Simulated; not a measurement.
In the unnamed program at the PBEsol level (PAW), AlN in the zinc blende structure (F-43m) relaxes to a = 4.378 Å. Al has 4 nearest neighbours from 1.90 Å (tetrahedral); N has 4 nearest neighbours from 1.90 Å (tetrahedral). Against the elements it lies at -1.44 eV/atom, with no fitted shifts.

The Kohn–Sham gap is 3.19 eV (indirect). The valence maximum lies at Γ and the conduction minimum at X (3 equivalent valleys). The screened hybrid HSE06 puts the gap at 4.55 eV. The electron mass is 0.32, 0.32, 0.52 mₑ (principal values).

An equation-of-state fit gives a bulk modulus of 2000 kbar. The relaxed-ion elastic constants in GPa are C11 = 286, C12 = 157, C44 = 179. The elastic constants imply a Debye temperature near 914 K. Perturbation theory gives ε∞ = 4.65. Born charges are Al +2.55, N -2.55 e.

Measured, for comparison: gap (eV) 5.34 [temperature not stated; as given in Daiki Deguchi, Kazunori Sato, Hiori Kino et al., Japanese Journal of Applied Physics (2016), arXiv:1512.06930] against 3.19; HSE06 4.55. The calculation is for a static lattice.

Symmetry was held in the PBEsol relaxation. The references are the lowest solids computed at this level, not always the standard phases (solids in place of the gases).

Potentials: the later of the program's two PAW sets.
